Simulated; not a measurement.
# NH3+ (doublet): PBE0, B3LYP, wB97M-V over a scan of the scale of all distances, 6-31G, part 2 of 3

Gaussian basis; 6-31G, all electrons in the functionals. The steps go on from the part before.

### Step 13. B3LYP, 1.296

in.yaml

```yaml
crystal:
  periodic: [false, false, false]
  atoms:
    - {symbol: N, position_ang: [0.000000, 0.000000, 0.000000]}
    - {symbol: H, position_ang: [1.327131, 0.017827, -0.000091]}
    - {symbol: H, position_ang: [-0.679004, 1.140410, -0.003580]}
    - {symbol: H, position_ang: [-0.648127, -1.158237, 0.003670]}
basis:
  gaussian: {orbitals: 6-31G}
total_charge: 1
magnetization: {spin_polarized: true, initial_magnetization: 1}
hamiltonian: {xc: {name: B3LYP}}
```

Started as:

```console
dft run in.yaml --threads 1 --pin off --events-out ev --progress --plain --max-ram 2393MiB
```

The program printed, cut to the lines that bear on the results:

```text
Functional definition: B3LYP
  name "B3LYP"
  cite "Stephens, Devlin, Chabalowski & Frisch, J. Phys. Chem. 98, 11623 (1994) doi:10.1021/j100096a001"
  cite "Becke, Phys. Rev. A 38, 3098 (1988) doi:10.1103/PhysRevA.38.3098"
  cite "Lee, Yang & Parr, Phys. Rev. B 37, 785 (1988) doi:10.1103/PhysRevB.37.785"
  cite "Vosko, Wilk & Nusair, Can. J. Phys. 58, 1200 (1980) doi:10.1139/p80-159"
[...]
228 factors; integrals over basis functions are off by at most 2.8e-4 eV
[...]
mean field -1525.53466077 eV, -56.0623647387 hartree, gradient 9.9e-6 eV, S^2 0.759562; 0 other end points of the search recorded, 0 dependent functions left out
reference -1525.53480271 eV, -56.0623699548 hartree; 5, 4 occupied and 10, 11 virtual orbitals, 228 factors
Total energy: -1525.53480271 eV, -56.0623699548 hartree
```

Wall time 1.3 s (1 thread of Intel Xeon Platinum 8488C, shared host).

From the report: ⟨S²⟩ of the determinant 0.760 (pure doublet: 0.75).

From 1.000: +3.106 eV.

### Step 14. B3LYP, 1.513

in.yaml

```yaml
crystal:
  periodic: [false, false, false]
  atoms:
    - {symbol: N, position_ang: [0.000000, 0.000000, 0.000000]}
    - {symbol: H, position_ang: [1.549344, 0.020812, -0.000106]}
    - {symbol: H, position_ang: [-0.792695, 1.331358, -0.004179]}
    - {symbol: H, position_ang: [-0.756648, -1.352170, 0.004285]}
basis:
  gaussian: {orbitals: 6-31G}
total_charge: 1
magnetization: {spin_polarized: true, initial_magnetization: 1}
hamiltonian: {xc: {name: B3LYP}}
```

Same command.

The program printed, cut to the lines that bear on the results:

```text
Functional definition: B3LYP
  name "B3LYP"
  cite "Stephens, Devlin, Chabalowski & Frisch, J. Phys. Chem. 98, 11623 (1994) doi:10.1021/j100096a001"
  cite "Becke, Phys. Rev. A 38, 3098 (1988) doi:10.1103/PhysRevA.38.3098"
  cite "Lee, Yang & Parr, Phys. Rev. B 37, 785 (1988) doi:10.1103/PhysRevB.37.785"
  cite "Vosko, Wilk & Nusair, Can. J. Phys. 58, 1200 (1980) doi:10.1139/p80-159"
[...]
228 factors; integrals over basis functions are off by at most 2.8e-4 eV
[...]
mean field -1522.19868344 eV, -55.9397698330 hartree, gradient 7.7e-6 eV, S^2 0.778767; 0 other end points of the search recorded, 0 dependent functions left out
reference -1522.19881561 eV, -55.9397746903 hartree; 5, 4 occupied and 10, 11 virtual orbitals, 228 factors
Total energy: -1522.19881561 eV, -55.9397746903 hartree
```

Wall time 0.27 s (1 thread of Intel Xeon Platinum 8488C, shared host).

From the report: ⟨S²⟩ of the determinant 0.779 (pure doublet: 0.75).

From 1.000: +6.442 eV.

### Step 15. B3LYP, 1.724

in.yaml

```yaml
crystal:
  periodic: [false, false, false]
  atoms:
    - {symbol: N, position_ang: [0.000000, 0.000000, 0.000000]}
    - {symbol: H, position_ang: [1.765412, 0.023714, -0.000121]}
    - {symbol: H, position_ang: [-0.903243, 1.517027, -0.004762]}
    - {symbol: H, position_ang: [-0.862169, -1.540741, 0.004882]}
basis:
  gaussian: {orbitals: 6-31G}
total_charge: 1
magnetization: {spin_polarized: true, initial_magnetization: 1}
hamiltonian: {xc: {name: B3LYP}}
```

Same command.

The program printed, cut to the lines that bear on the results:

```text
Functional definition: B3LYP
  name "B3LYP"
  cite "Stephens, Devlin, Chabalowski & Frisch, J. Phys. Chem. 98, 11623 (1994) doi:10.1021/j100096a001"
  cite "Becke, Phys. Rev. A 38, 3098 (1988) doi:10.1103/PhysRevA.38.3098"
  cite "Lee, Yang & Parr, Phys. Rev. B 37, 785 (1988) doi:10.1103/PhysRevB.37.785"
  cite "Vosko, Wilk & Nusair, Can. J. Phys. 58, 1200 (1980) doi:10.1139/p80-159"
[...]
228 factors; integrals over basis functions are off by at most 2.2e-4 eV
[...]
mean field -1519.41254239 eV, -55.8373810380 hartree, gradient 9.8e-6 eV, S^2 0.896378; 1 other end points of the search recorded, 0 dependent functions left out
reference -1519.41267234 eV, -55.8373858136 hartree; 5, 4 occupied and 10, 11 virtual orbitals, 228 factors
Total energy: -1519.41267234 eV, -55.8373858136 hartree
```

It took 0.3 s on 1 thread of Intel Xeon Platinum 8488C, shared host.

From the report: ⟨S²⟩ of the determinant 0.896 (pure doublet: 0.75).

From 1.000: +9.228 eV.

### Step 16. B3LYP, 1.981

in.yaml

```yaml
crystal:
  periodic: [false, false, false]
  atoms:
    - {symbol: N, position_ang: [0.000000, 0.000000, 0.000000]}
    - {symbol: H, position_ang: [2.028585, 0.027249, -0.000139]}
    - {symbol: H, position_ang: [-1.037891, 1.743173, -0.005472]}
    - {symbol: H, position_ang: [-0.990694, -1.770422, 0.005610]}
basis:
  gaussian: {orbitals: 6-31G}
total_charge: 1
magnetization: {spin_polarized: true, initial_magnetization: 1}
hamiltonian: {xc: {name: B3LYP}}
```

Same command.

The program printed, cut to the lines that bear on the results:

```text
Functional definition: B3LYP
  name "B3LYP"
  cite "Stephens, Devlin, Chabalowski & Frisch, J. Phys. Chem. 98, 11623 (1994) doi:10.1021/j100096a001"
  cite "Becke, Phys. Rev. A 38, 3098 (1988) doi:10.1103/PhysRevA.38.3098"
  cite "Lee, Yang & Parr, Phys. Rev. B 37, 785 (1988) doi:10.1103/PhysRevB.37.785"
  cite "Vosko, Wilk & Nusair, Can. J. Phys. 58, 1200 (1980) doi:10.1139/p80-159"
[...]
228 factors; integrals over basis functions are off by at most 2.1e-4 eV
[...]
mean field -1517.08089201 eV, -55.7516944671 hartree, gradient 2.5e-5 eV, S^2 1.527321; 2 other end points of the search recorded, 0 dependent functions left out
reference -1517.08104920 eV, -55.7517002435 hartree; 5, 4 occupied and 10, 11 virtual orbitals, 228 factors
Total energy: -1517.08104920 eV, -55.7517002435 hartree
```

Wall time 0.51 s (1 thread of Intel Xeon Platinum 8488C, shared host).

From the report: ⟨S²⟩ of the determinant 1.527 (pure doublet: 0.75). The determinant is far from a pure spin state, so its energy mixes those of several spin states (harmless only where they are near-degenerate, as at dissociation).

From 1.000: +11.560 eV.

### Step 17. B3LYP, 2.385

in.yaml

```yaml
crystal:
  periodic: [false, false, false]
  atoms:
    - {symbol: N, position_ang: [0.000000, 0.000000, 0.000000]}
    - {symbol: H, position_ang: [2.442290, 0.032806, -0.000167]}
    - {symbol: H, position_ang: [-1.249556, 2.098671, -0.006587]}
    - {symbol: H, position_ang: [-1.192734, -2.131477, 0.006754]}
basis:
  gaussian: {orbitals: 6-31G}
total_charge: 1
magnetization: {spin_polarized: true, initial_magnetization: 1}
hamiltonian: {xc: {name: B3LYP}}
```

The command is unchanged.

The program printed, cut to the lines that bear on the results:

```text
Functional definition: B3LYP
  name "B3LYP"
  cite "Stephens, Devlin, Chabalowski & Frisch, J. Phys. Chem. 98, 11623 (1994) doi:10.1021/j100096a001"
  cite "Becke, Phys. Rev. A 38, 3098 (1988) doi:10.1103/PhysRevA.38.3098"
  cite "Lee, Yang & Parr, Phys. Rev. B 37, 785 (1988) doi:10.1103/PhysRevB.37.785"
  cite "Vosko, Wilk & Nusair, Can. J. Phys. 58, 1200 (1980) doi:10.1139/p80-159"
[...]
228 factors; integrals over basis functions are off by at most 2.3e-4 eV
[...]
mean field -1515.56378238 eV, -55.6959417166 hartree, gradient 4.1e-6 eV, S^2 2.361653; 13 other end points of the search recorded, 0 dependent functions left out
reference -1515.56398140 eV, -55.6959490302 hartree; 5, 4 occupied and 10, 11 virtual orbitals, 228 factors
Total energy: -1515.56398140 eV, -55.6959490302 hartree
```

Wall time 2.3 s (1 thread of Intel Xeon Platinum 8488C, shared host).

From the report: ⟨S²⟩ of the determinant 2.362 (pure doublet: 0.75). The determinant is far from a pure spin state, so its energy mixes those of several spin states (harmless only where they are near-degenerate, as at dissociation).

From 1.000: +13.077 eV.

### Step 18. wB97M-V, 0.884

in.yaml

```yaml
crystal:
  periodic: [false, false, false]
  atoms:
    - {symbol: N, position_ang: [0.000000, 0.000000, 0.000000]}
    - {symbol: H, position_ang: [0.905234, 0.012160, -0.000062]}
    - {symbol: H, position_ang: [-0.463148, 0.777872, -0.002442]}
    - {symbol: H, position_ang: [-0.442087, -0.790032, 0.002503]}
basis:
  gaussian: {orbitals: 6-31G}
total_charge: 1
magnetization: {spin_polarized: true, initial_magnetization: 1}
hamiltonian: {xc: {name: wB97M-V}}
output: {orbitals: {seedname: orbitals}}
```

Launched as before.

The program printed, cut to the lines that bear on the results:

```text
Functional definition: wB97M-V
  name "wB97M-V"
  cite "Mardirossian & Head-Gordon, J. Chem. Phys. 144, 214110 (2016) doi:10.1063/1.4952647"
  cite "Becke, J. Chem. Phys. 107, 8554 (1997) doi:10.1063/1.475007"
  cite "Vydrov & Van Voorhis, J. Chem. Phys. 133, 244103 (2010) doi:10.1063/1.3521275"
  # Of w^i u^j: cxij and so on, Table III.
[...]
  gx(w, u) = 1 - cx + cx01*u + cx10*w
[...]
228 factors; integrals over basis functions are off by at most 3.2e-4 eV
78 factors; integrals over basis functions are off by at most 3.5e-6 eV
[...]
mean field -1526.46009624 eV, -56.0963738648 hartree, gradient 1.3e-5 eV, S^2 0.752160; 0 other end points of the search recorded, 0 dependent functions left out
reference -1526.46010927 eV, -56.0963743437 hartree; 5, 4 occupied and 10, 11 virtual orbitals, 228 factors
Total energy: -1526.46010927 eV, -56.0963743437 hartree
```

Wall time 0.72 s (1 thread of Intel Xeon Platinum 8488C, shared host).

From the report: ⟨S²⟩ of the determinant 0.752 (pure doublet: 0.75).

### Step 19. wB97M-V, 1.000

in.yaml

```yaml
crystal:
  periodic: [false, false, false]
  atoms:
    - {symbol: N, position_ang: [0.000000, 0.000000, 0.000000]}
    - {symbol: H, position_ang: [1.024021, 0.013755, -0.000070]}
    - {symbol: H, position_ang: [-0.523923, 0.879946, -0.002762]}
    - {symbol: H, position_ang: [-0.500098, -0.893701, 0.002832]}
basis:
  gaussian: {orbitals: 6-31G}
total_charge: 1
magnetization: {spin_polarized: true, initial_magnetization: 1}
hamiltonian: {xc: {name: wB97M-V}}
output: {orbitals: {seedname: orbitals}}
```

Same command.

The program printed, cut to the lines that bear on the results:

```text
Functional definition: wB97M-V
  name "wB97M-V"
  cite "Mardirossian & Head-Gordon, J. Chem. Phys. 144, 214110 (2016) doi:10.1063/1.4952647"
  cite "Becke, J. Chem. Phys. 107, 8554 (1997) doi:10.1063/1.475007"
  cite "Vydrov & Van Voorhis, J. Chem. Phys. 133, 244103 (2010) doi:10.1063/1.3521275"
  # Of w^i u^j: cxij and so on, Table III.
[...]
  gx(w, u) = 1 - cx + cx01*u + cx10*w
[...]
228 factors; integrals over basis functions are off by at most 3.2e-4 eV
78 factors; integrals over basis functions are off by at most 2.9e-6 eV
[...]
mean field -1527.67311114 eV, -56.1409513405 hartree, gradient 2.8e-5 eV, S^2 0.753277; 0 other end points of the search recorded, 0 dependent functions left out
reference -1527.67312547 eV, -56.1409518668 hartree; 5, 4 occupied and 10, 11 virtual orbitals, 228 factors
Total energy: -1527.67312547 eV, -56.1409518668 hartree
```

It took 0.75 s on 1 thread of Intel Xeon Platinum 8488C, shared host.

From the report: ⟨S²⟩ of the determinant 0.753 (pure doublet: 0.75).

### Step 20. wB97M-V, 1.102

in.yaml

```yaml
crystal:
  periodic: [false, false, false]
  atoms:
    - {symbol: N, position_ang: [0.000000, 0.000000, 0.000000]}
    - {symbol: H, position_ang: [1.128471, 0.015158, -0.000077]}
    - {symbol: H, position_ang: [-0.577363, 0.969701, -0.003044]}
    - {symbol: H, position_ang: [-0.551108, -0.984859, 0.003121]}
basis:
  gaussian: {orbitals: 6-31G}
total_charge: 1
magnetization: {spin_polarized: true, initial_magnetization: 1}
hamiltonian: {xc: {name: wB97M-V}}
output: {orbitals: {seedname: orbitals}}
```

Launched as before.

The program printed:

```text
Functional definition: wB97M-V
  name "wB97M-V"
  cite "Mardirossian & Head-Gordon, J. Chem. Phys. 144, 214110 (2016) doi:10.1063/1.4952647"
  cite "Becke, J. Chem. Phys. 107, 8554 (1997) doi:10.1063/1.475007"
  cite "Vydrov & Van Voorhis, J. Chem. Phys. 133, 244103 (2010) doi:10.1063/1.3521275"
  # Of w^i u^j: cxij and so on, Table III.
  parameter omega = 0.3/bohr
  parameter cx = 0.15
  parameter cx01 = 1.007
  parameter cx10 = 0.259
  parameter css00 = 0.443
  parameter css04 = -1.437
  parameter css10 = -4.535
  parameter css20 = -3.390
  parameter css43 = 4.278
  parameter cos00 = 1.000
  parameter cos10 = 1.358
  parameter cos20 = 2.924
  parameter cos21 = -8.812
  parameter cos60 = -1.390
  parameter cos61 = 9.142
  parameter b = 6.0
  parameter c = 0.01
  gx(w, u) = 1 - cx + cx01*u + cx10*w
  gss(w, u) = css00 + css04*u^4 + css10*w + css20*w^2 + css43*w^4*u^3
  gos(w, u) = cos00 + cos10*w + (cos20 + cos21*u)*w^2 + (cos60 + cos61*u)*w^6
  exchange = spin_sum(e_x_unif_sr(omega)*gx(b97_w, b97_u_x)) + cx*exact_x_sr(omega) + exact_x_lr(omega)
  correlation = spin_sum(e_c_pw_mod_same_spin*gss(b97_w, b97_u_same))
      + integral(e_c_pw_mod_opposite_spin*gos(b97_w_opposite, b97_u_opposite)) + vv10(b, c)
228 factors; integrals over basis functions are off by at most 2.8e-4 eV
78 factors; integrals over basis functions are off by at most 2.5e-6 eV
mean field evaluation 1: about -1523.0086 eV, gradient 3.1e1 eV
mean field evaluation 2: about -1524.7097 eV, gradient 2.4e1 eV
mean field evaluation 4: about -1527.1421 eV, gradient 2.1e-1 eV
mean field evaluation 8: about -1527.1351 eV, gradient 6.9e-3 eV
mean field -1527.13508920 eV, -56.1211793988 hartree, gradient 7.0e-5 eV, S^2 0.754711; 0 other end points of the search recorded, 0 dependent functions left out
reference -1527.13510483 eV, -56.1211799733 hartree; 5, 4 occupied and 10, 11 virtual orbitals, 228 factors
Total energy: -1527.13510483 eV, -56.1211799733 hartree
```

Run time: 0.72 s. Hardware: 1 thread of Intel Xeon Platinum 8488C, shared host.

From the report: ⟨S²⟩ of the determinant 0.755 (pure doublet: 0.75).

From 1.000: +0.538 eV.

### Step 21. wB97M-V, 1.296

in.yaml

```yaml
crystal:
  periodic: [false, false, false]
  atoms:
    - {symbol: N, position_ang: [0.000000, 0.000000, 0.000000]}
    - {symbol: H, position_ang: [1.327131, 0.017827, -0.000091]}
    - {symbol: H, position_ang: [-0.679004, 1.140410, -0.003580]}
    - {symbol: H, position_ang: [-0.648127, -1.158237, 0.003670]}
basis:
  gaussian: {orbitals: 6-31G}
total_charge: 1
magnetization: {spin_polarized: true, initial_magnetization: 1}
hamiltonian: {xc: {name: wB97M-V}}
output: {forces: true, orbitals: {seedname: orbitals}}
```

Launched as before.

The program printed:

```text
Functional definition: wB97M-V
  name "wB97M-V"
  cite "Mardirossian & Head-Gordon, J. Chem. Phys. 144, 214110 (2016) doi:10.1063/1.4952647"
  cite "Becke, J. Chem. Phys. 107, 8554 (1997) doi:10.1063/1.475007"
  cite "Vydrov & Van Voorhis, J. Chem. Phys. 133, 244103 (2010) doi:10.1063/1.3521275"
  # Of w^i u^j: cxij and so on, Table III.
  parameter omega = 0.3/bohr
  parameter cx = 0.15
  parameter cx01 = 1.007
  parameter cx10 = 0.259
  parameter css00 = 0.443
  parameter css04 = -1.437
  parameter css10 = -4.535
  parameter css20 = -3.390
  parameter css43 = 4.278
  parameter cos00 = 1.000
  parameter cos10 = 1.358
  parameter cos20 = 2.924
  parameter cos21 = -8.812
  parameter cos60 = -1.390
  parameter cos61 = 9.142
  parameter b = 6.0
  parameter c = 0.01
  gx(w, u) = 1 - cx + cx01*u + cx10*w
  gss(w, u) = css00 + css04*u^4 + css10*w + css20*w^2 + css43*w^4*u^3
  gos(w, u) = cos00 + cos10*w + (cos20 + cos21*u)*w^2 + (cos60 + cos61*u)*w^6
  exchange = spin_sum(e_x_unif_sr(omega)*gx(b97_w, b97_u_x)) + cx*exact_x_sr(omega) + exact_x_lr(omega)
  correlation = spin_sum(e_c_pw_mod_same_spin*gss(b97_w, b97_u_same))
      + integral(e_c_pw_mod_opposite_spin*gos(b97_w_opposite, b97_u_opposite)) + vv10(b, c)
228 factors; integrals over basis functions are off by at most 2.8e-4 eV
78 factors; integrals over basis functions are off by at most 3.4e-6 eV
mean field evaluation 1: about -1518.8464 eV, gradient 3.5e1 eV
mean field evaluation 2: about -1519.4128 eV, gradient 3.3e1 eV
mean field evaluation 4: about -1524.4906 eV, gradient 3.6e-1 eV
mean field evaluation 8: about -1524.4872 eV, gradient 1.7e-3 eV
mean field -1524.48724382 eV, -56.0238728757 hartree, gradient 4.1e-5 eV, S^2 0.759767; 0 other end points of the search recorded, 0 dependent functions left out
the calculation of the forces begins
reference -1524.48726173 eV, -56.0238735339 hartree; 5, 4 occupied and 10, 11 virtual orbitals, 228 factors
Total energy: -1524.48726173 eV, -56.0238735339 hartree
Atom 0 at     0.000000     0.000000     0.000000 Å, force     0.000052     0.000001    -0.000000 eV/Å
Atom 1 at     1.327131     0.017827    -0.000091 Å, force    -5.150273    -0.069182     0.000352 eV/Å
Atom 2 at    -0.679004     1.140410    -0.003580 Å, force     2.635024    -4.425644     0.013892 eV/Å
Atom 3 at    -0.648127    -1.158237     0.003670 Å, force     2.515197     4.494824    -0.014244 eV/Å
Dipole moment:     0.000000     0.000000    -0.000000 e Å
```

It took 0.9 s on 1 thread of Intel Xeon Platinum 8488C, shared host.

From the report: ⟨S²⟩ of the determinant 0.760 (pure doublet: 0.75).

From 1.000: +3.186 eV.

### Step 22. wB97M-V, 1.513

in.yaml

```yaml
crystal:
  periodic: [false, false, false]
  atoms:
    - {symbol: N, position_ang: [0.000000, 0.000000, 0.000000]}
    - {symbol: H, position_ang: [1.549344, 0.020812, -0.000106]}
    - {symbol: H, position_ang: [-0.792695, 1.331358, -0.004179]}
    - {symbol: H, position_ang: [-0.756648, -1.352170, 0.004285]}
basis:
  gaussian: {orbitals: 6-31G}
total_charge: 1
magnetization: {spin_polarized: true, initial_magnetization: 1}
hamiltonian: {xc: {name: wB97M-V}}
output: {forces: true, orbitals: {seedname: orbitals}}
```

Same command.

The program printed:

```text
Functional definition: wB97M-V
  name "wB97M-V"
  cite "Mardirossian & Head-Gordon, J. Chem. Phys. 144, 214110 (2016) doi:10.1063/1.4952647"
  cite "Becke, J. Chem. Phys. 107, 8554 (1997) doi:10.1063/1.475007"
  cite "Vydrov & Van Voorhis, J. Chem. Phys. 133, 244103 (2010) doi:10.1063/1.3521275"
  # Of w^i u^j: cxij and so on, Table III.
  parameter omega = 0.3/bohr
  parameter cx = 0.15
  parameter cx01 = 1.007
  parameter cx10 = 0.259
  parameter css00 = 0.443
  parameter css04 = -1.437
  parameter css10 = -4.535
  parameter css20 = -3.390
  parameter css43 = 4.278
  parameter cos00 = 1.000
  parameter cos10 = 1.358
  parameter cos20 = 2.924
  parameter cos21 = -8.812
  parameter cos60 = -1.390
  parameter cos61 = 9.142
  parameter b = 6.0
  parameter c = 0.01
  gx(w, u) = 1 - cx + cx01*u + cx10*w
  gss(w, u) = css00 + css04*u^4 + css10*w + css20*w^2 + css43*w^4*u^3
  gos(w, u) = cos00 + cos10*w + (cos20 + cos21*u)*w^2 + (cos60 + cos61*u)*w^6
  exchange = spin_sum(e_x_unif_sr(omega)*gx(b97_w, b97_u_x)) + cx*exact_x_sr(omega) + exact_x_lr(omega)
  correlation = spin_sum(e_c_pw_mod_same_spin*gss(b97_w, b97_u_same))
      + integral(e_c_pw_mod_opposite_spin*gos(b97_w_opposite, b97_u_opposite)) + vv10(b, c)
228 factors; integrals over basis functions are off by at most 2.8e-4 eV
78 factors; integrals over basis functions are off by at most 4.5e-6 eV
mean field evaluation 1: about -1512.2139 eV, gradient 4.1e1 eV
mean field evaluation 2: about -1509.2249 eV, gradient 4.7e1 eV
mean field evaluation 4: about -1521.0431 eV, gradient 6.7e-1 eV
mean field evaluation 8: about -1521.0516 eV, gradient 7.9e-3 eV
mean field -1521.05163705 eV, -55.8976166559 hartree, gradient 1.8e-5 eV, S^2 0.777860; 0 other end points of the search recorded, 0 dependent functions left out
the calculation of the forces begins
reference -1521.05165710 eV, -55.8976173927 hartree; 5, 4 occupied and 10, 11 virtual orbitals, 228 factors
Total energy: -1521.05165710 eV, -55.8976173927 hartree
Atom 0 at     0.000000     0.000000     0.000000 Å, force     0.000061     0.000001    -0.000000 eV/Å
Atom 1 at     1.549344     0.020812    -0.000106 Å, force    -4.946798    -0.066449     0.000338 eV/Å
Atom 2 at    -0.792695     1.331358    -0.004179 Å, force     2.530916    -4.250809     0.013343 eV/Å
Atom 3 at    -0.756648    -1.352170     0.004285 Å, force     2.415822     4.317256    -0.013681 eV/Å
Dipole moment:    -0.000000    -0.000000     0.000000 e Å
```

Run time: 1.3 s. Hardware: 1 thread of Intel Xeon Platinum 8488C, shared host.

From the report: ⟨S²⟩ of the determinant 0.778 (pure doublet: 0.75).

From 1.000: +6.621 eV.

(Continued in part 3 of 3.)
